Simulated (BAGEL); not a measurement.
# HF/def2-TZVPP (density fitting with qzvpp-jkfit) run of SO2 (sulfur dioxide)

What is the vertical ionisation energy of SO2 (sulfur dioxide) at HF/def2-TZVPP (density fitting with qzvpp-jkfit)? 

The results are computed with BAGEL 1.2.2.

8 further runs of the same task are left out: 4 that didn't finish, 4 set aside as unsound or not needed.

**Experimental background.**

In its ground state SO$_2$ is a bent molecule with two equivalent, short S–O bonds of multiple-bond character, whose motions are a symmetric stretch $\nu_1$, a bend $\nu_2$ and an antisymmetric stretch $\nu_3$.

For the ground state, FTIR absorption of 1000 µL/L SO$_2$ in SF$_6$ at about atmospheric pressure has its characteristic peak at $1360$ cm$^{-1}$ [2]. The source calls this the symmetrical stretch [2], but the position is that of $\nu_3$; $\nu_1$ lies well below it. The monomer in its stable site in solid argon at 10 K has $\nu_3$ at $1355.0$ cm$^{-1}$ [3], and the small difference may come from the matrix.

Most of the values here are for the excited $\tilde{C}\,^1B_2$ state. Its 0–0 origin, from rotationally resolved UV spectra of earlier work, is $42573.450 \pm 0.004$ cm$^{-1}$ (uncertainties for this state are $2\sigma$) [1]. This origin includes the change in zero-point energy, which puts it roughly 700 cm$^{-1}$ below the difference between the potential minima. The same earlier work gives $\nu_2 = 377.483 \pm 0.004$ cm$^{-1}$, and a Coriolis-deperturbed fit based on earlier data gives $\nu_1 = 960.047 \pm 0.019$ cm$^{-1}$ [1].

IR-UV double resonance fluorescence in a supersonic jet places the $\nu_3$ fundamental at $212.576 \pm 0.006$ cm$^{-1}$ and the deperturbed levels $(0,0,3)$ and $(0,0,5)$ at $890.943 \pm 0.011$ and $1595.795 \pm 0.013$ cm$^{-1}$ [1]. The step from one to three quanta is thus 678 cm$^{-1}$, more than three times the fundamental, so no harmonic ladder describes this mode. Combination levels include $(0,1,1)$ at $582.196 \pm 0.010$ cm$^{-1}$, also deperturbed, and $(1,0,1)$ at $1261.311 \pm 0.007$ cm$^{-1}$ [1].

The effective rotational constants of the $\tilde{C}$ zero-point level, again from earlier work, are $A = 1.15050 \pm 0.00009$, $B = 0.34751 \pm 0.00005$ and $C = 0.26537 \pm 0.00004$ cm$^{-1}$ [1]. With one quantum of $\nu_3$ they become $1.1474 \pm 0.0016$, $0.3444 \pm 0.0005$ and $0.2614 \pm 0.0004$ cm$^{-1}$ [1].

In the absorption band between 190 and 220 nm, trace SO$_2$ in SF$_6$ has a peak at $205.79$ nm, located from the common zero of first-derivative spectra taken with an excimer lamp [4]. It is a single vibronic feature and not a vertical excitation energy.

Double ionisation of an effusive jet by $40.81$ eV photons, followed by electron and ion coincidences, yields O$_2^+$ + S$^+$ with an onset at about $35.3$ eV and peak intensity at about $36.2$ eV [5]. The channel arises from dication states in the region of $^3B_1$, $^1B_1$ and $^1B_2$, and its onset is well above the thermodynamic threshold for ground-state products [5].

Sources

[1] "Observation of b$_2$ symmetry vibrational levels of the SO$_2$ $\tilde{\mbox{C}}$ $^1$B$_2$ state: Vibrational level staggering, Coriolis interactions, and rotation-vibration constants" (2016, arXiv:1604.06817)
[2] "Electrochemical and Infrared Absorption Spectroscopy Detection of SF6 Decomposition Products" (2017, doi:10.3390/s17112627)
[3] "Structure and IR Spectroscopic Properties of HNCO Complexes with SO2 Isolated in Solid Argon" (2021, doi:10.3390/molecules26216441)
[4] "Application of Excimer Lamp in Quantitative Detection of SF6 Decomposition Component SO2" (2021, doi:10.3390/s21248165)
[5] "Abiotic molecular oxygen production -- ionic pathway from sulphur dioxide" (2021, arXiv:2108.12672)

The runs below aren't set against these values.

### Step 1. The system as given

SO2: 3 atoms, total charge 0, spin state singlet. As SMILES, `O=S=O`. Geometry: relaxed at GFN2-xTB.

Bond lengths: O1–S2 1.434 Å, S2–O3 1.434 Å. Angles: O1–S2–O3 116.4°.

### Step 2. The energy at HF/def2-TZVPP (density fitting with qzvpp-jkfit)

hf.json

```json
{ "bagel": [

{
  "title": "molecule",
  "basis": "tzvpp",
  "df_basis": "qzvpp-jkfit",
  "angstrom": true,
  "geometry": [
    { "atom": "O", "xyz": [      -0.970250,       0.629650,      -0.459050 ] },
    { "atom": "S", "xyz": [       0.280030,       0.371410,       0.194090 ] },
    { "atom": "O", "xyz": [       0.690220,      -1.001060,       0.264960 ] }
  ]
},

{
  "title": "hf"
},

{
  "title": "print",
  "file": "orbitals.molden",
  "orbitals": true
}

]}
```

Launch:

```console
$ BAGEL_NUM_THREADS=1 BAGEL hf.json > hf.out
```

What it wrote:

```text
* using 1 threads per process

  ===============================================================
  ===============================================================

  *** Geometry ***

  { "atom" : "O", "xyz" : [     -1.833507,      1.189866,     -0.867479 ] },
  { "atom" : "S", "xyz" : [      0.529180,      0.701863,      0.366777 ] },
  { "atom" : "O", "xyz" : [      1.304327,     -1.891729,      0.500702 ] },

  Number of auxiliary basis functions:      282

  Since a DF basis is specified, we compute 2- and 3-index integrals:
    o Being stored without compression. Storage requirement is 0.024 GB

  Number of basis functions:      104
  Number of electrons      :       32

    * METHOD: MOLECULE                             0.09

  *** RHF ***

  === Nuclear Repulsion ===
   108.3565788854

      * DIIS with orbital gradients will be used.

  === RHF iteration (tzvpp) ===
      0       -546.97906909          0.02950597           0.03
      1       -547.07637707          0.02586631           0.03
      2       -547.30044489          0.00137351           0.03
      3       -547.30187988          0.00038609           0.03
      4       -547.30201534          0.00012742           0.03
      5       -547.30203481          0.00004352           0.03
      6       -547.30203710          0.00001313           0.03
      7       -547.30203725          0.00000559           0.03
      8       -547.30203726          0.00000198           0.03
      9       -547.30203726          0.00000043           0.03
     10       -547.30203726          0.00000021           0.03
     11       -547.30203726          0.00000009           0.03
     12       -547.30203726          0.00000003           0.03
     13       -547.30203726          0.00000001           0.03
     14       -547.30203726          0.00000001           0.03
    * SCF iteration converged.

    * Permanent dipole moment:
           (   -0.497210,    -0.659920,    -0.344669) a.u.

    * METHOD: HF                                   0.58

    * METHOD: PRINT                                0.02

  ===============================================================
```

Wall time 0.86 s (1 thread of Arm Neoverse V2, shared host).

### Step 3. The doublet cation

input.json

```json
{ "bagel": [

{
  "title": "molecule",
  "basis": "tzvpp",
  "df_basis": "qzvpp-jkfit",
  "angstrom": true,
  "geometry": [
    { "atom": "O", "xyz": [   -0.970250,    0.629650,   -0.459050 ] },
    { "atom": "S", "xyz": [    0.280030,    0.371410,    0.194090 ] },
    { "atom": "O", "xyz": [    0.690220,   -1.001060,    0.264960 ] }
  ]
},
{
  "title": "uhf",
  "charge": 1,
  "nopen": 1
},
{
  "title": "print",
  "file": "orbitals.molden",
  "orbitals": true
}

]}
```

Launch:

```console
$ BAGEL_NUM_THREADS=1 BAGEL input.json > input.out
```

What it wrote:

```text
* using 1 threads per process

  ===============================================================
  ===============================================================

  *** Geometry ***

  { "atom" : "O", "xyz" : [     -1.833507,      1.189866,     -0.867479 ] },
  { "atom" : "S", "xyz" : [      0.529180,      0.701863,      0.366777 ] },
  { "atom" : "O", "xyz" : [      1.304327,     -1.891729,      0.500702 ] },

  Number of auxiliary basis functions:      282

  Since a DF basis is specified, we compute 2- and 3-index integrals:
    o Being stored without compression. Storage requirement is 0.024 GB

  Number of basis functions:      104
  Number of electrons      :       32

    * METHOD: MOLECULE                             0.09

  *** Open-shell HF ***

  === Nuclear Repulsion ===
   108.3565788854

      * DIIS with orbital gradients will be used.

  === UHF iteration (tzvpp) ===
      0       -546.49767545          0.05922926           0.06
      1       -546.54711761          0.05974651           0.07
      2       -546.60701937          0.05301546           0.07
      3       -546.85216409          0.00182837           0.06
      4       -546.85504264          0.00106315           0.06
      5       -546.85642654          0.00079142           0.06
      6       -546.85764869          0.00050254           0.06
      7       -546.85830348          0.00017263           0.06
      8       -546.85837296          0.00008348           0.06
      9       -546.85838380          0.00005357           0.06
     10       -546.85839198          0.00001587           0.07
     11       -546.85839514          0.00001201           0.06
     12       -546.85839695          0.00001138           0.07
     13       -546.85839788          0.00001222           0.07
     14       -546.85839746          0.00001127           0.06
     15       -546.85839750          0.00001110           0.06
     16       -546.85839745          0.00000848           0.06
     17       -546.85839841          0.00000625           0.06
     18       -546.85839915          0.00000364           0.06
     19       -546.85839929          0.00000280           0.06
     20       -546.85839932          0.00000156           0.06
     21       -546.85839928          0.00000115           0.06
     22       -546.85839930          0.00000121           0.06
     23       -546.85839929          0.00000120           0.06
     24       -546.85839929          0.00000117           0.06
     25       -546.85839929          0.00000109           0.06
     26       -546.85839930          0.00000100           0.06
     27       -546.85839931          0.00000057           0.06
     28       -546.85839932          0.00000050           0.06
     29       -546.85839933          0.00000028           0.06
     30       -546.85839933          0.00000016           0.06
     31       -546.85839933          0.00000010           0.06
     32       -546.85839933          0.00000007           0.06
     33       -546.85839933          0.00000004           0.06
     34       -546.85839933          0.00000003           0.06
     35       -546.85839933          0.00000003           0.06
     36       -546.85839933          0.00000002           0.06
     37       -546.85839933          0.00000002           0.06
     38       -546.85839933          0.00000001           0.07
    * SCF iteration converged.

    * S^2 (UHF) is 0.8355

    * Permanent dipole moment:
           (   -0.466446,    -0.619163,    -0.323352) a.u.

    * METHOD: UHF                                  2.57

    * METHOD: PRINT                                0.02

  ===============================================================
```

It took 2.9 s on 1 thread of Arm Neoverse V2, shared host.

### Step 4. Summary of results

At HF/def2-TZVPP (density fitting with qzvpp-jkfit):

| quantity | value |
| --- | --- |
| singlet SO2: total energy | -547.30204 Eh |
| singlet SO2: dipole moment | 2.28 D |
| singlet SO2: HOMO energy | -13.57 eV |
| singlet SO2: LUMO energy | 0.35 eV |
| singlet SO2: HOMO–LUMO gap | 13.91 eV |
| doublet cation: total energy | -546.85840 Eh |
| doublet cation: ⟨S²⟩ | 0.836 |
| vertical ionisation energy (to the doublet cation) | 12.072 eV |

What this shows: Removing an electron at fixed nuclei costs 12.07 eV (1165 kJ/mol). The negative HOMO energy of the first species, 13.57 eV, lies 1.50 eV above that difference.
